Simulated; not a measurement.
**AlH3+ (doublet): PBE0, B3LYP, wB97M-V over a scan of the angle H2–Al1–H3, aug-cc-pVDZ**

How well do these functionals follow the top wave-function level for AlH3+ (doublet) over a scan of the angle H2–Al1–H3?

Method: aug-cc-pVDZ, all electrons in the functionals; program: unnamed code, Gaussian basis.

The runs, in order: PBE0, B3LYP, wB97M-V, at 73.3°; 88.5°; 103.0°; 122.1°; 142.6°; 155.5°; 167.6°; 180.0°.

11 further runs of the same task are left out: 4 for a known fault of the program, 5 that didn't finish, 2 set aside as unsound or not needed.

### 1 The system

The geometry derives from a PBE0/def2-TZVP stationary point (not a proven minimum). One angle is set to the value named; bond lengths are kept.

4 atoms, charge 1, spin multiplicity 2.

Atoms are counted from 1 here; the program's logs count them from 0.

Bond lengths: Al1–H2 1.560 Å, Al1–H3 1.560 Å. Angles: H2–Al1–H3 167.6°.

No dispersion term is added; wB97M-V holds VV10 nonlocal correlation. B3LYP takes the VWN-RPA correlation.

The geometry shown and the zero of energy belong to the point 167.6°. The yardstick, FCI, and other wave-function levels (R restricted, U unrestricted, valence and pair active spaces) come from earlier runs.

### 2 PBE0, 73.3°

in.yaml reads:

```yaml
crystal:
  periodic: [false, false, false]
  atoms:
    - {symbol: Al, position_ang: [0.000000, -0.015607, 0.000000]}
    - {symbol: H, position_ang: [0.000000, 1.236282, -0.931431]}
    - {symbol: H, position_ang: [0.000000, 1.236282, 0.931431]}
    - {symbol: H, position_ang: [0.000000, -2.054779, 0.000000]}
basis:
  gaussian: {orbitals: aug-cc-pVDZ}
total_charge: 1
magnetization: {spin_polarized: true, initial_magnetization: 1}
hamiltonian: {xc: {name: PBE0}}
output: {orbitals: {seedname: orbitals}}
```

Launch:

```sh
dft run in.yaml --threads 1 --pin off --events-out ev --progress --plain --max-ram 2393MiB
```

Standard output (excerpt; [...] marks lines left out):

```text
Functional definition: PBE0
  name "PBE0"
  cite "Adamo & Barone, J. Chem. Phys. 110, 6158 (1999) doi:10.1063/1.478522"
  cite "Perdew, Burke & Ernzerhof, Phys. Rev. Lett. 77, 3865 (1996) doi:10.1103/PhysRevLett.77.3865"
  parent pbe
[...]
546 factors; their error is unknown
[...]
mean field -6629.94131651 eV, -243.6458494461 hartree, gradient 2.3e-5 eV, S^2 0.765817; 3 other end points of the search recorded, 0 dependent functions left out
reference -6629.94134073 eV, -243.6458503362 hartree; 8, 7 occupied and 46, 47 virtual orbitals, 546 factors
Total energy: -6629.94134073 eV, -243.6458503362 hartree
```

Wall time 3.7 s (1 thread of Arm Neoverse N1, shared host).

From the report: ⟨S²⟩ of the determinant 0.766 (pure doublet: 0.75).

### 3 PBE0, 88.5°

in.yaml reads:

```yaml
crystal:
  periodic: [false, false, false]
  atoms:
    - {symbol: Al, position_ang: [0.000000, -0.006592, 0.000000]}
    - {symbol: H, position_ang: [0.000000, 1.111112, -1.088819]}
    - {symbol: H, position_ang: [0.000000, 1.111112, 1.088819]}
    - {symbol: H, position_ang: [0.000000, -2.045764, 0.000000]}
basis:
  gaussian: {orbitals: aug-cc-pVDZ}
total_charge: 1
magnetization: {spin_polarized: true, initial_magnetization: 1}
hamiltonian: {xc: {name: PBE0}}
output: {orbitals: {seedname: orbitals}}
```

Same command.

Standard output (excerpt; [...] marks lines left out):

```text
Functional definition: PBE0
  name "PBE0"
  cite "Adamo & Barone, J. Chem. Phys. 110, 6158 (1999) doi:10.1063/1.478522"
  cite "Perdew, Burke & Ernzerhof, Phys. Rev. Lett. 77, 3865 (1996) doi:10.1103/PhysRevLett.77.3865"
  parent pbe
[...]
546 factors; their error is unknown
[...]
mean field -6629.78602811 eV, -243.6401427028 hartree, gradient 6.6e-6 eV, S^2 0.769405; 4 other end points of the search recorded, 0 dependent functions left out
reference -6629.78605245 eV, -243.6401435973 hartree; 8, 7 occupied and 46, 47 virtual orbitals, 546 factors
Total energy: -6629.78605245 eV, -243.6401435973 hartree
```

Wall time 8 s (1 thread of Arm Neoverse N1, shared host).

From the report: ⟨S²⟩ of the determinant 0.769 (pure doublet: 0.75).

### 4 PBE0, 103.0°

in.yaml reads:

```yaml
crystal:
  periodic: [false, false, false]
  atoms:
    - {symbol: Al, position_ang: [0.000000, 0.003240, 0.000000]}
    - {symbol: H, position_ang: [0.000000, 0.974601, -1.221167]}
    - {symbol: H, position_ang: [0.000000, 0.974600, 1.221167]}
    - {symbol: H, position_ang: [0.000000, -2.035932, 0.000000]}
basis:
  gaussian: {orbitals: aug-cc-pVDZ}
total_charge: 1
magnetization: {spin_polarized: true, initial_magnetization: 1}
hamiltonian: {xc: {name: PBE0}}
output: {forces: true, orbitals: {seedname: orbitals}}
```

Launched as before.

Standard output:

```text
Functional definition: PBE0
  name "PBE0"
  cite "Adamo & Barone, J. Chem. Phys. 110, 6158 (1999) doi:10.1063/1.478522"
  cite "Perdew, Burke & Ernzerhof, Phys. Rev. Lett. 77, 3865 (1996) doi:10.1103/PhysRevLett.77.3865"
  parent pbe
  parameter a = 0.25
  parameter kappa = 0.804
  parameter beta = 0.06672455060314922
  exchange = (1 - a)*pbe_x(kappa = kappa, mu = beta*pi^2/3) + a*exact_x
  correlation = pbe_c(beta = beta)
522 factors; integrals over basis functions are off by at most 5.7e-4 eV
mean field evaluation 1: about -6628.3381 eV, gradient 1.2e1 eV
mean field evaluation 2: about -6625.6266 eV, gradient 1.7e1 eV
mean field evaluation 4: about -6629.9602 eV, gradient 1.6e0 eV
mean field evaluation 8: about -6629.9982 eV, gradient 4.8e-2 eV
mean field evaluation 16: about -6629.9982 eV, gradient 3.2e-5 eV
mean field -6629.99821812 eV, -243.6479405418 hartree, gradient 5.8e-6 eV, S^2 0.758186; 1 other end points of the search recorded, 0 dependent functions left out
the calculation of the forces begins
reference -6629.99824204 eV, -243.6479414206 hartree; 8, 7 occupied and 46, 47 virtual orbitals, 522 factors
Total energy: -6629.99824204 eV, -243.6479414206 hartree
Atom 0 at     0.000000     0.003240     0.000000 Å, force    -0.000000     1.368215     0.000000 eV/Å
Atom 1 at     0.000000     0.974601    -1.221167 Å, force    -0.000000    -0.779932    -1.260410 eV/Å
Atom 2 at     0.000000     0.974600     1.221167 Å, force     0.000000    -0.779932     1.260410 eV/Å
Atom 3 at     0.000000    -2.035932     0.000000 Å, force    -0.000000     0.191648     0.000000 eV/Å
Dipole moment:     0.000000    -0.694760    -0.000000 e Å
```

It took 3.2 s on 1 thread of Arm Neoverse N1, shared host.

From the report: ⟨S²⟩ of the determinant 0.758 (pure doublet: 0.75).

### 5 PBE0, 122.1°

in.yaml reads:

```yaml
crystal:
  periodic: [false, false, false]
  atoms:
    - {symbol: Al, position_ang: [0.000000, 0.017756, 0.000000]}
    - {symbol: H, position_ang: [0.000000, 0.773054, -1.365400]}
    - {symbol: H, position_ang: [0.000000, 0.773052, 1.365401]}
    - {symbol: H, position_ang: [0.000000, -2.021416, -0.000001]}
basis:
  gaussian: {orbitals: aug-cc-pVDZ}
total_charge: 1
magnetization: {spin_polarized: true, initial_magnetization: 1}
hamiltonian: {xc: {name: PBE0}}
output: {orbitals: {seedname: orbitals}}
```

The command is unchanged.

Standard output (excerpt; [...] marks lines left out):

```text
Functional definition: PBE0
  name "PBE0"
  cite "Adamo & Barone, J. Chem. Phys. 110, 6158 (1999) doi:10.1063/1.478522"
  cite "Perdew, Burke & Ernzerhof, Phys. Rev. Lett. 77, 3865 (1996) doi:10.1103/PhysRevLett.77.3865"
  parent pbe
[...]
546 factors; their error is unknown
[...]
mean field -6630.57576615 eV, -243.6691650404 hartree, gradient 3.3e-5 eV, S^2 0.755745; 1 other end points of the search recorded, 0 dependent functions left out
reference -6630.57578985 eV, -243.6691659112 hartree; 8, 7 occupied and 46, 47 virtual orbitals, 546 factors
Total energy: -6630.57578985 eV, -243.6691659112 hartree
```

It took 2.2 s on 1 thread of Arm Neoverse N1, shared host.

From the report: ⟨S²⟩ of the determinant 0.756 (pure doublet: 0.75).

### 6 PBE0, 142.6°

in.yaml reads:

```yaml
crystal:
  periodic: [false, false, false]
  atoms:
    - {symbol: Al, position_ang: [0.000000, 0.034889, 0.000000]}
    - {symbol: H, position_ang: [0.000000, 0.535175, -1.478007]}
    - {symbol: H, position_ang: [0.000000, 0.535160, 1.478012]}
    - {symbol: H, position_ang: [0.000000, -2.004283, -0.000010]}
basis:
  gaussian: {orbitals: aug-cc-pVDZ}
total_charge: 1
magnetization: {spin_polarized: true, initial_magnetization: 1}
hamiltonian: {xc: {name: PBE0}}
output: {forces: true, orbitals: {seedname: orbitals}}
```

The command is unchanged.

Standard output:

```text
Functional definition: PBE0
  name "PBE0"
  cite "Adamo & Barone, J. Chem. Phys. 110, 6158 (1999) doi:10.1063/1.478522"
  cite "Perdew, Burke & Ernzerhof, Phys. Rev. Lett. 77, 3865 (1996) doi:10.1103/PhysRevLett.77.3865"
  parent pbe
  parameter a = 0.25
  parameter kappa = 0.804
  parameter beta = 0.06672455060314922
  exchange = (1 - a)*pbe_x(kappa = kappa, mu = beta*pi^2/3) + a*exact_x
  correlation = pbe_c(beta = beta)
522 factors; integrals over basis functions are off by at most 5.7e-4 eV
mean field evaluation 1: about -6630.0735 eV, gradient 8.9e0 eV
mean field evaluation 2: about -6630.7450 eV, gradient 3.6e0 eV
mean field evaluation 4: about -6630.9335 eV, gradient 1.8e-1 eV
mean field evaluation 8: about -6630.9319 eV, gradient 1.1e-2 eV
mean field -6630.93194298 eV, -243.6822542975 hartree, gradient 1.6e-5 eV, S^2 0.754072; 0 other end points of the search recorded, 0 dependent functions left out
the calculation of the forces begins
reference -6630.93196769 eV, -243.6822552055 hartree; 8, 7 occupied and 46, 47 virtual orbitals, 522 factors
Total energy: -6630.93196769 eV, -243.6822552055 hartree
Atom 0 at     0.000000     0.034889     0.000000 Å, force    -0.000000     0.661185     0.000003 eV/Å
Atom 1 at     0.000000     0.535175    -1.478007 Å, force     0.000000    -0.350801    -0.314435 eV/Å
Atom 2 at     0.000000     0.535160     1.478012 Å, force     0.000000    -0.350804     0.314432 eV/Å
Atom 3 at     0.000000    -2.004283    -0.000010 Å, force     0.000000     0.040420     0.000000 eV/Å
Dipole moment:     0.000000    -0.408929    -0.000002 e Å
```

Run time: 2.3 s. Hardware: 1 thread of Arm Neoverse N1, shared host.

From the report: ⟨S²⟩ of the determinant 0.754 (pure doublet: 0.75).

### 7 PBE0, 155.5°

in.yaml reads:

```yaml
crystal:
  periodic: [false, false, false]
  atoms:
    - {symbol: Al, position_ang: [0.000000, 0.046257, 0.000000]}
    - {symbol: H, position_ang: [0.000000, 0.377328, -1.524855]}
    - {symbol: H, position_ang: [0.000000, 0.377342, 1.524852]}
    - {symbol: H, position_ang: [0.000000, -1.992915, 0.000009]}
basis:
  gaussian: {orbitals: aug-cc-pVDZ}
total_charge: 1
magnetization: {spin_polarized: true, initial_magnetization: 1}
hamiltonian: {xc: {name: PBE0}}
output: {orbitals: {seedname: orbitals}}
```

Same command.

Standard output (excerpt; [...] marks lines left out):

```text
Functional definition: PBE0
  name "PBE0"
  cite "Adamo & Barone, J. Chem. Phys. 110, 6158 (1999) doi:10.1063/1.478522"
  cite "Perdew, Burke & Ernzerhof, Phys. Rev. Lett. 77, 3865 (1996) doi:10.1103/PhysRevLett.77.3865"
  parent pbe
[...]
546 factors; their error is unknown
[...]
mean field -6631.04309100 eV, -243.6863389119 hartree, gradient 2.2e-5 eV, S^2 0.753399; 0 other end points of the search recorded, 0 dependent functions left out
reference -6631.04311666 eV, -243.6863398546 hartree; 8, 7 occupied and 46, 47 virtual orbitals, 546 factors
Total energy: -6631.04311666 eV, -243.6863398546 hartree
```

Wall time 2 s (1 thread of Arm Neoverse N1, shared host).

From the report: ⟨S²⟩ of the determinant 0.753 (pure doublet: 0.75).

### 8 PBE0, 167.6°

in.yaml reads:

```yaml
crystal:
  periodic: [false, false, false]
  atoms:
    - {symbol: Al, position_ang: [0.000000, 0.057143, 0.000000]}
    - {symbol: H, position_ang: [0.000000, 0.226182, -1.551198]}
    - {symbol: H, position_ang: [0.000000, 0.226189, 1.551197]}
    - {symbol: H, position_ang: [0.000000, -1.982029, 0.000004]}
basis:
  gaussian: {orbitals: aug-cc-pVDZ}
total_charge: 1
magnetization: {spin_polarized: true, initial_magnetization: 1}
hamiltonian: {xc: {name: PBE0}}
output: {forces: true, orbitals: {seedname: orbitals}}
```

Launched as before.

Standard output:

```text
Functional definition: PBE0
  name "PBE0"
  cite "Adamo & Barone, J. Chem. Phys. 110, 6158 (1999) doi:10.1063/1.478522"
  cite "Perdew, Burke & Ernzerhof, Phys. Rev. Lett. 77, 3865 (1996) doi:10.1103/PhysRevLett.77.3865"
  parent pbe
  parameter a = 0.25
  parameter kappa = 0.804
  parameter beta = 0.06672455060314922
  exchange = (1 - a)*pbe_x(kappa = kappa, mu = beta*pi^2/3) + a*exact_x
  correlation = pbe_c(beta = beta)
522 factors; integrals over basis functions are off by at most 6.3e-4 eV
mean field evaluation 1: about -6630.3814 eV, gradient 8.1e0 eV
mean field evaluation 2: about -6630.9990 eV, gradient 2.4e0 eV
mean field evaluation 4: about -6631.0791 eV, gradient 1.4e-1 eV
mean field evaluation 8: about -6631.0776 eV, gradient 7.4e-3 eV
mean field -6631.07757061 eV, -243.6876060140 hartree, gradient 1.2e-5 eV, S^2 0.752992; 0 other end points of the search recorded, 0 dependent functions left out
the calculation of the forces begins
reference -6631.07759707 eV, -243.6876069866 hartree; 8, 7 occupied and 46, 47 virtual orbitals, 522 factors
Total energy: -6631.07759707 eV, -243.6876069866 hartree
Atom 0 at     0.000000     0.057143     0.000000 Å, force    -0.000000     0.036523    -0.000000 eV/Å
Atom 1 at     0.000000     0.226182    -1.551198 Å, force     0.000000     0.007356    -0.126509 eV/Å
Atom 2 at     0.000000     0.226189     1.551197 Å, force    -0.000000     0.007356     0.126509 eV/Å
Atom 3 at     0.000000    -1.982029     0.000004 Å, force     0.000000    -0.051235     0.000000 eV/Å
Dipole moment:     0.000000    -0.197413     0.000000 e Å
```

It took 2.3 s on 1 thread of Arm Neoverse N1, shared host.

From the report: ⟨S²⟩ of the determinant 0.753 (pure doublet: 0.75).

### 9 PBE0, 180.0°

in.yaml reads:

```yaml
crystal:
  periodic: [false, false, false]
  atoms:
    - {symbol: Al, position_ang: [0.000000, 0.068500, 0.000000]}
    - {symbol: H, position_ang: [0.000000, 0.068497, -1.560382]}
    - {symbol: H, position_ang: [0.000000, 0.068503, 1.560381]}
    - {symbol: H, position_ang: [0.000000, -1.970672, 0.000004]}
basis:
  gaussian: {orbitals: aug-cc-pVDZ}
total_charge: 1
magnetization: {spin_polarized: true, initial_magnetization: 1}
hamiltonian: {xc: {name: PBE0}}
output: {forces: true, orbitals: {seedname: orbitals}}
```

Same command.

Standard output:

```text
Functional definition: PBE0
  name "PBE0"
  cite "Adamo & Barone, J. Chem. Phys. 110, 6158 (1999) doi:10.1063/1.478522"
  cite "Perdew, Burke & Ernzerhof, Phys. Rev. Lett. 77, 3865 (1996) doi:10.1103/PhysRevLett.77.3865"
  parent pbe
  parameter a = 0.25
  parameter kappa = 0.804
  parameter beta = 0.06672455060314922
  exchange = (1 - a)*pbe_x(kappa = kappa, mu = beta*pi^2/3) + a*exact_x
  correlation = pbe_c(beta = beta)
522 factors; integrals over basis functions are off by at most 6.7e-4 eV
mean field evaluation 1: about -6630.3570 eV, gradient 8.1e0 eV
mean field evaluation 2: about -6630.9810 eV, gradient 2.3e0 eV
mean field evaluation 4: about -6631.0486 eV, gradient 1.3e-1 eV
mean field evaluation 8: about -6631.0467 eV, gradient 6.3e-3 eV
mean field -6631.04674043 eV, -243.6864730259 hartree, gradient 1.4e-5 eV, S^2 0.752827; 0 other end points of the search recorded, 0 dependent functions left out
the calculation of the forces begins
reference -6631.04676713 eV, -243.6864740072 hartree; 8, 7 occupied and 46, 47 virtual orbitals, 522 factors
Total energy: -6631.04676713 eV, -243.6864740072 hartree
Atom 0 at     0.000000     0.068500     0.000000 Å, force    -0.000000    -0.275447     0.000001 eV/Å
Atom 1 at     0.000000     0.068497    -1.560382 Å, force     0.000000     0.186679    -0.123450 eV/Å
Atom 2 at     0.000000     0.068503     1.560381 Å, force     0.000000     0.186679     0.123449 eV/Å
Atom 3 at     0.000000    -1.970672     0.000004 Å, force    -0.000000    -0.097911     0.000000 eV/Å
Dipole moment:     0.000000    -0.088979     0.000000 e Å
```

Wall time 2.3 s (1 thread of Arm Neoverse N1, shared host).

From the report: ⟨S²⟩ of the determinant 0.753 (pure doublet: 0.75).

From 167.6°: +0.7 kcal/mol.

### 10 B3LYP, 73.3°

in.yaml reads:

```yaml
crystal:
  periodic: [false, false, false]
  atoms:
    - {symbol: Al, position_ang: [0.000000, -0.015607, 0.000000]}
    - {symbol: H, position_ang: [0.000000, 1.236282, -0.931431]}
    - {symbol: H, position_ang: [0.000000, 1.236282, 0.931431]}
    - {symbol: H, position_ang: [0.000000, -2.054779, 0.000000]}
basis:
  gaussian: {orbitals: aug-cc-pVDZ}
total_charge: 1
magnetization: {spin_polarized: true, initial_magnetization: 1}
hamiltonian: {xc: {name: B3LYP}}
```

Launched as before.

Standard output (excerpt; [...] marks lines left out):

```text
Functional definition: B3LYP
  name "B3LYP"
  cite "Stephens, Devlin, Chabalowski & Frisch, J. Phys. Chem. 98, 11623 (1994) doi:10.1021/j100096a001"
  cite "Becke, Phys. Rev. A 38, 3098 (1988) doi:10.1103/PhysRevA.38.3098"
  cite "Lee, Yang & Parr, Phys. Rev. B 37, 785 (1988) doi:10.1103/PhysRevB.37.785"
  cite "Vosko, Wilk & Nusair, Can. J. Phys. 58, 1200 (1980) doi:10.1139/p80-159"
[...]
541 factors; their error is unknown
[...]
mean field -6633.92614533 eV, -243.7922892042 hartree, gradient 1.9e-5 eV, S^2 0.763814; 3 other end points of the search recorded, 0 dependent functions left out
reference -6633.92635580 eV, -243.7922969387 hartree; 8, 7 occupied and 46, 47 virtual orbitals, 541 factors
Total energy: -6633.92635580 eV, -243.7922969387 hartree
```

Wall time 4.7 s (1 thread of Arm Neoverse N1, shared host).

From the report: ⟨S²⟩ of the determinant 0.764 (pure doublet: 0.75).

(Part 1 of 3 ends here.)
